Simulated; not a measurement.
# AlPH (doublet): one geometry, many settings

Aim: run AlPH (doublet) at one geometry under a spread of methods and options, and see what each costs and gives.

Method: the settings change from run to run; program: unnamed code, Gaussian basis.

10 further runs of the same task are left out: 5 that didn't finish, 5 set aside as unsound or not needed.

## 1. The geometry

The geometry is a PBE0/def2-TZVP stationary point (not a proven minimum) of the parent state, kept for this charge and spin.

3 atoms, charge 0, spin multiplicity 2.

Atoms are counted from 1 here; the program's logs count them from 0.

Bond lengths: Al1–P2 2.386 Å, Al1–H3 1.614 Å. Angles: P2–Al1–H3 114.3°.

## 2. CASCI(1,2)/def2-SVP

File in.yaml:

```yaml
crystal:
  periodic: [false, false, false]
  atoms:
    - {symbol: Al, position_ang: [0.000000, -0.107696, 1.237712]}
    - {symbol: P, position_ang: [0.000000, 0.051009, -1.143237]}
    - {symbol: H, position_ang: [0.000000, 1.315423, 1.999097]}
basis:
  gaussian: {orbitals: def2-SVP}
magnetization: {spin_polarized: false, initial_magnetization: 1}
correlation: {active_space: {window: {electrons: 1, orbitals: 2}, fixed_orbitals: true}}
```

Command:

```sh
> dft run in.yaml --threads 1 --pin off --events-out ev --progress --plain --max-ram 2393MiB
```

Output:

```text
Functional definition: HF
  name "HF"
  cite "Fock, Z. Phys. 61, 126 (1930) doi:10.1007/BF01340294"
  parent pbe
  exchange = exact_x
  correlation = 0
369 factors; integrals over basis functions are off by at most 1.2e-3 eV
mean field evaluation 1: about -15861.4675 eV, gradient 1.3e1 eV
mean field evaluation 2: about -15861.4705 eV, gradient 1.3e1 eV
mean field evaluation 4: about -15862.5990 eV, gradient 1.9e0 eV
mean field evaluation 8: about -15862.6820 eV, gradient 1.1e-1 eV
mean field evaluation 16: about -15862.6991 eV, gradient 4.3e-1 eV
mean field evaluation 32: about -15862.6831 eV, gradient 4.3e-2 eV
mean field evaluation 64: about -15862.6426 eV, gradient 3.3e-5 eV
mean field evaluation 96: about -15861.9492 eV, gradient 7.8e-4 eV
mean field -15862.84921423 eV, -582.9489563974 hartree, gradient 2.2e-6 eV, S^2 0.750000; 12 other end points of the search recorded, 0 dependent functions left out
reference -15862.84921423 eV, -582.9489563974 hartree; 15, 14 occupied and 26, 27 virtual orbitals, 369 factors
state -15862.84921423 eV, -582.9489563974 hartree
Total energy: -15862.84921423 eV, -582.9489563974 hartree
```

It took 1.2 s on 1 thread of Arm Neoverse V1, shared host.

From the report: 1 determinant; active occupations 1.00, 0.00. With so small a space the active step adds no correlation: the energy is the mean field's.

## 3. NEVPT2(3,8)/6-31G

File in.yaml:

```yaml
crystal:
  periodic: [false, false, false]
  atoms:
    - {symbol: Al, position_ang: [0.000000, -0.107696, 1.237712]}
    - {symbol: P, position_ang: [0.000000, 0.051009, -1.143237]}
    - {symbol: H, position_ang: [0.000000, 1.315423, 1.999097]}
basis:
  gaussian: {orbitals: 6-31G}
magnetization: {spin_polarized: false, initial_magnetization: 1}
hamiltonian: {pseudopotentials: {relativity: scalar}}
correlation: {method: sc_nevpt2, electrons: outside_noble_gas, active_space: {window: {electrons: 3, orbitals: 8}}}
```

Same command.

Output (excerpt; [...] marks lines left out):

```text
Functional definition: HF
  name "HF"
  cite "Fock, Z. Phys. 61, 126 (1930) doi:10.1007/BF01340294"
  parent pbe
[...]
313 factors; integrals over basis functions are off by at most 1.5e-4 eV
[...]
mean field -15897.10432835 eV, -584.2078086226 hartree, gradient 2.4e-6 eV, S^2 0.750000; 12 other end points of the search recorded, 0 dependent functions left out
reference -15897.10432835 eV, -584.2078086226 hartree; 15, 14 occupied and 13, 14 virtual orbitals, 313 factors
state -15898.48217494 eV, -584.2584435508 hartree
state -15898.48217494 eV, -584.2584435508 hartree; corrected -15899.84958551 eV, -584.3086949623 hartree
Total energy: -15899.84958551 eV, -584.3086949623 hartree
Relativity: scalar
```

Run time: 2.5 s. Hardware: 1 thread of Arm Neoverse V1, shared host.

From the report: 114 determinants; active occupations 1.62, 0.99, 0.37, 0.01, 0.00, 0.00, 0.00, 0.00.

## 4. CCSDT on UHF/6-31G

File in.yaml:

```yaml
crystal:
  periodic: [false, false, false]
  atoms:
    - {symbol: Al, position_ang: [0.000000, -0.107696, 1.237712]}
    - {symbol: P, position_ang: [0.000000, 0.051009, -1.143237]}
    - {symbol: H, position_ang: [0.000000, 1.315423, 1.999097]}
basis:
  gaussian: {orbitals: 6-31G, point_charges: [{charge: 1.00, position_ang: [4.759, 0.120, 0.390]}]}
magnetization: {spin_polarized: true, initial_magnetization: 1}
correlation: {method: ccsdt, electrons: valence, diis_vectors: 12}
scf: {lower_state_search: light}
```

Launched as before.

Output (excerpt; [...] marks lines left out):

```text
Functional definition: HF
  name "HF"
  cite "Fock, Z. Phys. 61, 126 (1930) doi:10.1007/BF01340294"
  parent pbe
[...]
557 factors; integrals over basis functions are off by at most 1.2e-7 eV
[...]
mean field -15867.45964210 eV, -583.1183864966 hartree, gradient 4.1e-6 eV, S^2 1.644263; 15 other end points of the search recorded, 0 dependent functions left out
determinant -15867.45964210 eV, -583.1183864966 hartree, with singles and doubles -15869.43590553 eV, -583.1910128381 hartree
determinant -15866.95635001 eV, -583.0998908535 hartree, with singles and doubles -15869.31336330 eV, -583.1865094943 hartree
determinant -15866.87658453 eV, -583.0969595263 hartree, with singles and doubles -15869.34174176 eV, -583.1875523834 hartree
determinant -15866.64939303 eV, -583.0886103926 hartree, with singles and doubles -15868.73957704 eV, -583.1654232382 hartree
[...]
determinant -15866.95635001 eV, -583.0998908535 hartree, with singles and doubles -15869.45117776 eV, -583.1915740825 hartree
determinant -15866.87658453 eV, -583.0969595263 hartree, with singles and doubles -15869.35059805 eV, -583.1878778461 hartree
determinant -15866.48897616 eV, -583.0827151813 hartree, with singles and doubles -15869.50822621 eV, -583.1936705743 hartree
determinant -15866.42699905 eV, -583.0804375647 hartree, with singles and doubles -15869.50477974 eV, -583.1935439188 hartree
10 core orbitals not correlated: weight in the atoms' cores, before any rotation towards them, 1.000 or more for the frozen orbitals, at most 0.000 for the correlated occupied ones
reference -15867.45964210 eV, -583.1183864966 hartree; 5, 4 occupied and 13, 14 virtual orbitals, 557 factors
second order -1.36229233 eV of doubles, -0.00000000 eV of singles
cycle   1  -1.68370952 eV  change   -3.2e-1 eV  update   7.3e-2
[...]
cycle   2  -2.23020515 eV  change    7.9e-9 eV  update   1.3e-7
Total energy: -15869.68984725 eV, -583.2003450244 hartree
```

Run time: 8.5 s. Hardware: 1 thread of Arm Neoverse V1, shared host.

From the report: ⟨S²⟩ of the determinant 1.644 (pure doublet: 0.75); correlation -2.2302 eV; T1 0.256; largest double amplitude 0.23. The determinant is far from a pure spin state, so its energy mixes those of several spin states (harmless only where they are near-degenerate, as at dissociation).

## 5. HF/def2-SVPD

File in.yaml:

```yaml
crystal:
  periodic: [false, false, false]
  atoms:
    - {symbol: Al, position_ang: [0.000000, -0.107696, 1.237712]}
    - {symbol: P, position_ang: [0.000000, 0.051009, -1.143237]}
    - {symbol: H, position_ang: [0.000000, 1.315423, 1.999097]}
basis:
  gaussian: {orbitals: def2-SVPD}
magnetization: {spin_polarized: true, initial_magnetization: 1}
hamiltonian: {xc: hf}
accuracy: high
output: {forces: true, orbitals: {seedname: orbitals}}
```

The command is unchanged.

Output (excerpt; [...] marks lines left out):

```text
Functional definition: HF
  name "HF"
  cite "Fock, Z. Phys. 61, 126 (1930) doi:10.1007/BF01340294"
  parent pbe
[...]
962 factors; integrals over basis functions are off by at most 3.8e-9 eV
[...]
mean field -15864.36874074 eV, -583.0047979668 hartree, gradient 1.1e-8 eV, S^2 1.698162; 9 other end points of the search recorded, 0 dependent functions left out
[...]
reference -15864.36874074 eV, -583.0047979668 hartree; 15, 14 occupied and 41, 42 virtual orbitals, 962 factors
Total energy: -15864.36874074 eV, -583.0047979668 hartree
Atom 0 at     0.000000    -0.107696     1.237712 Å, force    -0.000000     0.493897    -0.370728 eV/Å
Atom 1 at     0.000000     0.051009    -1.143237 Å, force     0.000000    -0.137031     0.374118 eV/Å
Atom 2 at     0.000000     1.315423     1.999097 Å, force    -0.000000    -0.356866    -0.003389 eV/Å
Dipole moment:    -0.000000    -0.108701     0.248451 e Å
```

Run time: 4.6 s. Hardware: 1 thread of Arm Neoverse V1, shared host.

From the report: ⟨S²⟩ of the determinant 1.698 (pure doublet: 0.75). The determinant is far from a pure spin state, so its energy mixes those of several spin states (harmless only where they are near-degenerate, as at dissociation).

## 6. CCSDT on UHF/6-31G

Changes to in.yaml since step 5:

```diff
@@ -7,6 +7,6 @@
 basis:
-  gaussian: {orbitals: def2-SVPD}
+  gaussian: {orbitals: 6-31G}
 magnetization: {spin_polarized: true, initial_magnetization: 1}
-hamiltonian: {xc: hf}
-accuracy: high
-output: {forces: true, orbitals: {seedname: orbitals}}
+correlation: {method: ccsdt, electrons: valence}
+scf: {omitted_lower_state_checks: [cluster_reference]}
+output: {forces: true}
```

Launched as before.

Output (excerpt; [...] marks lines left out):

```text
Functional definition: HF
  name "HF"
  cite "Fock, Z. Phys. 61, 126 (1930) doi:10.1007/BF01340294"
  parent pbe
[...]
557 factors; integrals over basis functions are off by at most 1.2e-7 eV
[...]
mean field -15867.56998240 eV, -583.1224414280 hartree, gradient 3.2e-6 eV, S^2 1.656405; 16 other end points of the search recorded, 0 dependent functions left out
10 core orbitals not correlated: weight in the atoms' cores, before any rotation towards them, 1.000 or more for the frozen orbitals, at most 0.000 for the correlated occupied ones
reference -15867.56998240 eV, -583.1224414280 hartree; 5, 4 occupied and 13, 14 virtual orbitals, 557 factors
second order -1.33843919 eV of doubles, -0.00000000 eV of singles
cycle   1  -1.65575742 eV  change   -3.2e-1 eV  update   7.0e-2
[...]
cycle  42  -2.09579308 eV  change   -7.3e-8 eV  update   2.3e-7
[...]
Total energy: -15869.66577548 eV, -583.1994604031 hartree
Atom 0 at     0.000000    -0.107696     1.237712 Å, force     0.000000     0.246885    -0.743447 eV/Å
Atom 1 at     0.000000     0.051009    -1.143237 Å, force    -0.000000    -0.305830     0.225375 eV/Å
Atom 2 at     0.000000     1.315423     1.999097 Å, force     0.000000     0.058945     0.518072 eV/Å
Dipole moment:    -0.000000    -0.030175     0.485934 e Å
Checks for a lower state left out: cluster_reference
```

It took 10 s on 1 thread of Arm Neoverse V1, shared host.

From the report: ⟨S²⟩ of the determinant 1.656 (pure doublet: 0.75); correlation -2.0958 eV; T1 0.097; largest double amplitude 0.25. The determinant is far from a pure spin state, so its energy mixes those of several spin states (harmless only where they are near-degenerate, as at dissociation).

## 7. CASSCF(1,3)/6-31G

File in.yaml:

```yaml
crystal:
  periodic: [false, false, false]
  atoms:
    - {symbol: Al, position_ang: [0.000000, -0.107696, 1.237712]}
    - {symbol: P, position_ang: [0.000000, 0.051009, -1.143237]}
    - {symbol: H, position_ang: [0.000000, 1.315423, 1.999097]}
basis:
  gaussian: {orbitals: 6-31G}
magnetization: {spin_polarized: false, initial_magnetization: 1}
correlation: {active_space: {window: {electrons: 1, orbitals: 3}, states: [{multiplicity: 2, weights: [1, 0.5, 1]}]}}
output: {forces: true}
```

Launched as before.

Output (excerpt; [...] marks lines left out):

```text
Functional definition: HF
  name "HF"
  cite "Fock, Z. Phys. 61, 126 (1930) doi:10.1007/BF01340294"
  parent pbe
[...]
557 factors; integrals over basis functions are off by at most 1.2e-7 eV
[...]
mean field -15866.38875762 eV, -583.0790322178 hartree, gradient 1.7e-6 eV, S^2 0.750000; 12 other end points of the search recorded, 0 dependent functions left out
reference -15866.38875762 eV, -583.0790322178 hartree; 15, 14 occupied and 13, 14 virtual orbitals, 557 factors
state -15866.05440615 eV, -583.0667450282 hartree
state -15864.52193139 eV, -583.0104276193 hartree
state -15863.19971403 eV, -582.9618370277 hartree
[...]
Total energy: -15864.60603435 eV, -583.0135183462 hartree
Atom 0 at     0.000000    -0.107696     1.237712 Å, force     0.000000     0.781956    -0.715993 eV/Å
Atom 1 at     0.000000     0.051009    -1.143237 Å, force     0.000000    -0.413341     0.249489 eV/Å
Atom 2 at     0.000000     1.315423     1.999097 Å, force    -0.000000    -0.368615     0.466504 eV/Å
Dipole moment:     0.000000    -0.340296     0.519038 e Å
```

It took 1.8 s on 1 thread of Arm Neoverse V1, shared host.

From the report: 3 determinants; active occupations (of the averaged states) 0.40, 0.40, 0.20.

## 8. The runs in one table

Where basis and cores are those of an earlier FCI/6-31G run (-15869.6805 eV), and the state is the same kind, the miss against it is given.

```
                                     level         correlated  functions  energy (eV)  from FCI (meV)   time
                       CASCI(1,2)/def2-SVP                            41  -15862.8492                  1.2 s
        NEVPT2(3,8)/6-31G (relativity set)  outside noble gas         28  -15899.8496                  2.5 s
CCSDT on UHF/6-31G (beside a point charge)            valence         28  -15869.6898                  8.5 s
                              HF/def2-SVPD                            56  -15864.3687                  4.6 s
                        CCSDT on UHF/6-31G            valence         28  -15869.6658            14.7   10 s
CASSCF(1,3)/6-31G (mean of several states)                            28  -15864.6060                  1.8 s
```

## 9. Outcome

```
quantity                       value
    runs                           6
quickest  CASCI(1,2)/def2-SVP, 1.2 s
 slowest    CCSDT on UHF/6-31G, 10 s
```

**Reading.** Total energies in different bases, with other cores or another treatment of relativity can't be set against each other. CCSDT on UHF/6-31G took 8 times as long as CASCI(1,2)/def2-SVP; the jobs differ in more than the method.
